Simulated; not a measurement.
# BH₂− (triplet): the correlation ladder at distance B1–H2 = 3.342 Å, 6-31++G**, part 2 of 2

Gaussian basis; 6-31++G**, core rule «outside noble gas», up to 1 orbitals frozen. The steps go on from the part before.

## 9. CASSCF and MRCISD+Q, 4 electrons in 4 orbitals

The input, in.yaml:

```yaml
crystal:
  periodic: [false, false, false]
  atoms:
    - {symbol: B, position_ang: [0.000000, -0.154124, 0.151239]}
    - {symbol: H, position_ang: [0.000000, 1.286150, -2.864482]}
    - {symbol: H, position_ang: [0.000000, 0.366960, 1.242312]}
basis:
  gaussian: {orbitals: "6-31++G**"}
total_charge: -1
magnetization: {spin_polarized: false, initial_magnetization: 2}
correlation: {method: fic_mrcisd_q, electrons: outside_noble_gas, active_space: {window: {electrons: 4, orbitals: 4}}}
```

On the command line:

```sh
> dft run in.yaml --threads 1 --pin off --events-out ev --progress --plain --max-ram 2393MiB
```

Log:

```text
Functional definition: HF
  name "HF"
  cite "Fock, Z. Phys. 61, 126 (1930) doi:10.1007/BF01340294"
  parent pbe
  exchange = exact_x
  correlation = 0
278 factors; integrals over basis functions are off by at most 1.2e-3 eV
mean field evaluation 1: about -691.4472 eV, gradient 1.7e1 eV
mean field evaluation 2: about -691.4492 eV, gradient 1.7e1 eV
mean field evaluation 4: about -695.7188 eV, gradient 9.0e0 eV
mean field evaluation 8: about -696.7141 eV, gradient 4.1e-1 eV
mean field evaluation 16: about -688.0959 eV, gradient 2.5e1 eV
mean field evaluation 32: about -696.6258 eV, gradient 3.2e-2 eV
mean field evaluation 64: about -696.7120 eV, gradient 2.3e-6 eV
mean field evaluation 96: about -696.6259 eV, gradient 9.4e-7 eV
mean field evaluation 128: about -696.5904 eV, gradient 2.0e0 eV
mean field evaluation 160: about -694.4222 eV, gradient 3.8e0 eV
mean field evaluation 192: about -696.7120 eV, gradient 4.3e-3 eV
mean field -696.76486556 eV, -25.6056365253 hartree, gradient 3.0e-6 eV, S^2 2.000000; 15 other end points of the search recorded, 0 dependent functions left out
reference -696.76486556 eV, -25.6056365253 hartree; 5, 3 occupied and 26, 28 virtual orbitals, 278 factors
state -697.41559331 eV, -25.6295503289 hartree
contracted CI cycle   1: correlation 0.00000000 eV, 0.0000000000 hartree, residual 1.04e1 eV
contracted CI cycle   2: correlation -1.64672634 eV, -0.0605160770 hartree, residual 1.81e0 eV
contracted CI cycle   3: correlation -1.73535933 eV, -0.0637732792 hartree, residual 7.25e-1 eV
contracted CI cycle   4: correlation -1.75581640 eV, -0.0645250624 hartree, residual 4.31e-1 eV
contracted CI cycle   5: correlation -1.76095628 eV, -0.0647139498 hartree, residual 1.79e-1 eV
contracted CI cycle   6: correlation -1.76185104 eV, -0.0647468316 hartree, residual 8.62e-2 eV
contracted CI cycle   7: correlation -1.76204333 eV, -0.0647538981 hartree, residual 5.03e-2 eV
contracted CI cycle   8: correlation -1.76209926 eV, -0.0647559534 hartree, residual 2.33e-2 eV
contracted CI cycle   9: correlation -1.76210986 eV, -0.0647563429 hartree, residual 8.45e-3 eV
contracted CI cycle  10: correlation -1.76211172 eV, -0.0647564114 hartree, residual 4.02e-3 eV
contracted CI cycle  11: correlation -1.76211217 eV, -0.0647564279 hartree, residual 2.17e-3 eV
contracted CI cycle  12: correlation -1.76211229 eV, -0.0647564324 hartree, residual 1.15e-3 eV
state -697.41559331 eV, -25.6295503289 hartree; corrected -699.28924929 eV, -25.6984059161 hartree
state -697.15902815 eV, -25.6201217332 hartree
contracted CI cycle   1: correlation 0.00000000 eV, 0.0000000000 hartree, residual 1.10e1 eV
contracted CI cycle   2: correlation -1.95467316 eV, -0.0718329138 hartree, residual 2.10e0 eV
contracted CI cycle   3: correlation -2.06620309 eV, -0.0759315632 hartree, residual 7.41e-1 eV
contracted CI cycle   4: correlation -2.08273320 eV, -0.0765390334 hartree, residual 3.15e-1 eV
contracted CI cycle   5: correlation -2.08537725 eV, -0.0766362004 hartree, residual 1.32e-1 eV
contracted CI cycle   6: correlation -2.08586952 eV, -0.0766542912 hartree, residual 6.10e-2 eV
contracted CI cycle   7: correlation -2.08596001 eV, -0.0766576165 hartree, residual 2.50e-2 eV
contracted CI cycle   8: correlation -2.08597653 eV, -0.0766582237 hartree, residual 1.17e-2 eV
contracted CI cycle   9: correlation -2.08597998 eV, -0.0766583505 hartree, residual 5.06e-3 eV
contracted CI cycle  10: correlation -2.08598063 eV, -0.0766583742 hartree, residual 2.48e-3 eV
contracted CI cycle  11: correlation -2.08598078 eV, -0.0766583797 hartree, residual 1.09e-3 eV
state -697.15902815 eV, -25.6201217332 hartree; corrected -699.37015531 eV, -25.7013791577 hartree
state -697.15902815 eV, -25.6201217332 hartree; corrected -699.37015531 eV, -25.7013791577 hartree
state -697.17124042 eV, -25.6205705259 hartree
contracted CI cycle   1: correlation 0.00000000 eV, 0.0000000000 hartree, residual 1.00e1 eV
contracted CI cycle   2: correlation -1.66639495 eV, -0.0612388849 hartree, residual 2.56e0 eV
contracted CI cycle   3: correlation -1.83089882 eV, -0.0672842906 hartree, residual 1.24e0 eV
contracted CI cycle   4: correlation -1.88010145 eV, -0.0690924540 hartree, residual 7.78e-1 eV
contracted CI cycle   5: correlation -1.90737414 eV, -0.0700947067 hartree, residual 5.24e-1 eV
contracted CI cycle   6: correlation -1.91742714 eV, -0.0704641476 hartree, residual 3.16e-1 eV
contracted CI cycle   7: correlation -1.92013935 eV, -0.0705638196 hartree, residual 1.51e-1 eV
contracted CI cycle   8: correlation -1.92068616 eV, -0.0705839146 hartree, residual 7.62e-2 eV
contracted CI cycle   9: correlation -1.92086461 eV, -0.0705904725 hartree, residual 5.28e-2 eV
contracted CI cycle  10: correlation -1.92095342 eV, -0.0705937362 hartree, residual 3.55e-2 eV
contracted CI cycle  11: correlation -1.92098622 eV, -0.0705949415 hartree, residual 2.17e-2 eV
contracted CI cycle  12: correlation -1.92100070 eV, -0.0705954738 hartree, residual 1.32e-2 eV
contracted CI cycle  13: correlation -1.92100472 eV, -0.0705956214 hartree, residual 6.14e-3 eV
contracted CI cycle  14: correlation -1.92100544 eV, -0.0705956478 hartree, residual 2.42e-3 eV
contracted CI cycle  15: correlation -1.92100556 eV, -0.0705956522 hartree, residual 9.90e-4 eV
state -697.17124042 eV, -25.6205705259 hartree; corrected -699.37779850 eV, -25.7016600394 hartree
state -697.17124042 eV, -25.6205705259 hartree; corrected -699.37779850 eV, -25.7016600394 hartree
the orbitals are reached from a further start. From the first start the search ends at -697.41559272 eV, -25.6295503071 hartree
WARN: the results are in doubt because another end's mean lies 0.244 eV lower, and its corrected mean 0.089 eV higher
Total energy: -699.37779850 eV, -25.7016600394 hartree
In doubt: another end's mean lies 0.244 eV lower, and its corrected mean 0.089 eV higher
```

Run time: 1.4 s. Hardware: 1 thread of Arm Neoverse V2, shared host.

From the report: 18 determinants; active occupations 1.98, 1.00, 1.00, 0.02. Mind the lines of doubt at the end of the log.

## 10. CASSCF and NEVPT2, 4 electrons in 4 orbitals

Changes to in.yaml since step 9:

```diff
@@ -10,2 +10,2 @@
 magnetization: {spin_polarized: false, initial_magnetization: 2}
-correlation: {method: fic_mrcisd_q, electrons: outside_noble_gas, active_space: {window: {electrons: 4, orbitals: 4}}}
+correlation: {method: sc_nevpt2, electrons: outside_noble_gas, active_space: {window: {electrons: 4, orbitals: 4}}}
```

Launched as before.

Log, shortened:

```text
Functional definition: HF
  name "HF"
  cite "Fock, Z. Phys. 61, 126 (1930) doi:10.1007/BF01340294"
  parent pbe
[...]
278 factors; integrals over basis functions are off by at most 1.2e-3 eV
[...]
mean field -696.76486556 eV, -25.6056365253 hartree, gradient 3.0e-6 eV, S^2 2.000000; 15 other end points of the search recorded, 0 dependent functions left out
reference -696.76486556 eV, -25.6056365253 hartree; 5, 3 occupied and 26, 28 virtual orbitals, 278 factors
state -697.41559331 eV, -25.6295503289 hartree
state -697.41559331 eV, -25.6295503289 hartree; corrected -698.75910248 eV, -25.6789233804 hartree
state -697.15902815 eV, -25.6201217332 hartree
state -697.15902815 eV, -25.6201217332 hartree; corrected -698.75884537 eV, -25.6789139316 hartree
state -697.41559331 eV, -25.6295503289 hartree; corrected -698.75910248 eV, -25.6789233804 hartree
state -697.17124042 eV, -25.6205705259 hartree
state -697.17124042 eV, -25.6205705259 hartree; corrected -698.44741941 eV, -25.6674692387 hartree
state -697.41559331 eV, -25.6295503289 hartree; corrected -698.75910248 eV, -25.6789233804 hartree
Total energy: -698.75910248 eV, -25.6789233804 hartree
```

It took 0.96 s on 1 thread of Arm Neoverse V2, shared host.

From the report: 18 determinants; active occupations 1.90, 1.00, 1.00, 0.10.

## 11. Full CI

Changes to in.yaml since step 10:

```diff
@@ -10,2 +10,2 @@
 magnetization: {spin_polarized: false, initial_magnetization: 2}
-correlation: {method: sc_nevpt2, electrons: outside_noble_gas, active_space: {window: {electrons: 4, orbitals: 4}}}
+correlation: {method: fci, electrons: outside_noble_gas}
```

The command is unchanged.

Log, shortened:

```text
Functional definition: HF
  name "HF"
  cite "Fock, Z. Phys. 61, 126 (1930) doi:10.1007/BF01340294"
  parent pbe
[...]
484 factors; integrals over basis functions are off by at most 2.5e-7 eV
[...]
mean field -696.76495026 eV, -25.6056396379 hartree, gradient 3.0e-6 eV, S^2 2.000000; 15 other end points of the search recorded, 0 dependent functions left out
[...]
determinant -696.76495026 eV, -25.6056396379 hartree, with singles and doubles -699.21640741 eV, -25.6957290265 hartree
determinant -696.71221202 eV, -25.6037015433 hartree, with singles and doubles -699.32625117 eV, -25.6997657101 hartree
determinant -696.62595293 eV, -25.6005315803 hartree, with singles and doubles -699.22788130 eV, -25.6961506842 hartree
determinant -696.44838577 eV, -25.5940061075 hartree, with singles and doubles -698.93602599 eV, -25.6854251993 hartree
[...]
determinant -696.71221202 eV, -25.6037015433 hartree, with singles and doubles -699.35368448 eV, -25.7007738658 hartree
determinant -696.62595293 eV, -25.6005315803 hartree, with singles and doubles -699.23342801 eV, -25.6963545218 hartree
determinant -696.44838577 eV, -25.5940061075 hartree, with singles and doubles -699.09688736 eV, -25.6913367456 hartree
unrestricted determinant -696.93547934 eV, -25.6119064660 hartree, S^2 2.8575
1 core orbitals not correlated: weight in the atoms' cores, before any rotation towards them, 1.000 or more for the frozen orbitals, at most 0.000 for the correlated occupied ones
reference -696.76495026 eV, -25.6056396379 hartree; 4, 2 occupied and 26, 28 virtual orbitals, 484 factors
state -699.54253247 eV, -25.7077139013 hartree
1 core orbitals not correlated: weight in the atoms' cores, before any rotation towards them, 1.000 or more for the frozen orbitals, at most 0.000 for the correlated occupied ones
state -699.54236642 eV, -25.7077077989 hartree
Total energy: -699.54253247 eV, -25.7077139013 hartree
```

Run time: 3.1 min. Hardware: 1 thread of Arm Neoverse V2, shared host; peak memory 1 GiB.

From the report: 8,141,448 determinants, symmetry A''.

## 12. How many determinants matter

Natural occupations of the FCI state about the gap (report; correlated orbitals 1 to 10): 1.956, 1.798, 1.023, 0.964, 0.119, 0.040, 0.036, 0.022, 0.013, 0.010. The count of effectively unpaired electrons, Σ n²(2 − n)², is 2.20; a single determinant of this spin has 2.

## 13. Misses and costs

The yardstick is full CI for this spin, exact in this basis with these frozen cores. Rows without a time come out of other runs: HF, MP2 and CCSD of CCSD(T), CCSDT of CCSDT(Q), CASSCF and MRCISD of the multireference runs.

Differences are taken before rounding.

```csv
method,energy from the lowest ROHF (meV),from FCI (meV),time
UHF,-170.6,+2607.1,0.42 s
RMP2,-1868.3,+909.3,
UMP2,-1894.5,+883.1,
CISD,-2344.6,+433.0,0.72 s
RCCSD,-2603.6,+174.1,
UCCSD,-2625.2,+152.4,
RCCSD(T),-2724.8,+52.8,3.7 s
UCCSD(T),-2722.4,+55.3,4.5 s
BCCD(T),-2716.4,+61.3,4.2 s
RCCSDT,-2768.9,+8.8,
UCCSDT,-2770.5,+7.2,
RCCSDT(Q),-2776.5,+1.2,16 s
UCCSDT(Q),-2777.5,+0.2,12 s
CASSCF pair,-650.7,+2126.9,
NEVPT2 pair,-1994.2,+783.4,0.96 s
FCI,-2777.7,0,3.1 min
```

Among the levels timed on like hardware and quicker than the yardstick, those that no quicker one beats, quickest first: UHF (0.42 s, +2607.1 meV); CISD (0.72 s, +433.0 meV); RCCSD(T) (3.7 s, +52.8 meV); UCCSDT(Q) (12 s, +0.2 meV).

Not comparable, so not listed: CASSCF and MRCISD+Q, 4 electrons in 4 orbitals (they don't share determinant, frozen orbitals or solution with the rows shown, or repeat one).

Left out of the table: ROHF (another determinant or state than the rows shown).

The program flags RCCSD(T), BCCD(T), RCCSDT(Q) as in doubt (see the logs), so those rows may rest on another solution; read them beside their warnings.

## 14. Outcome

The summary covers parts 1 to 2.

| quantity | value |
| --- | --- |
| FCI from the ROHF energy | -2.7777 eV |
| RMP2 from FCI | +909.3 meV |
| UMP2 from FCI | +883.1 meV |
| RCCSD from FCI | +174.1 meV |
| RCCSD(T) from FCI | +52.8 meV |
| UCCSD(T) from FCI | +55.3 meV |
| RCCSDT(Q) from FCI | +1.2 meV |
| UCCSDT(Q) from FCI | +0.2 meV |
| NEVPT2 pair from FCI | +783.4 meV |
| levels within 1 kcal/mol (43 meV) | RCCSDT, UCCSDT, RCCSDT(Q), UCCSDT(Q) |
| T1 diagnostic | 0.075 |
| effectively unpaired electrons | 2.20 |

**Reading.** RCCSD(T) lands +52.8 meV from the yardstick (1.9 % of the correlation energy). Coupled cluster took another determinant than the lowest Hartree-Fock one. These misses are within one basis, not against nature; the frozen cores of restricted and unrestricted runs differ, which can shift their rows.

Levels on UHF freeze UHF's core orbitals, full CI those of ROHF, so the U rows can settle a little off it for that reason alone.

With open shells the CI space here admits some triples and quadruples, so it is larger than plain CISD.

UCCSDT(Q) reaches 0.2 meV from the reference in 12 s, where FCI took 3.1 min; the quickest level in the cost chart, UHF, takes 0.42 s and misses by 2607.1 meV.
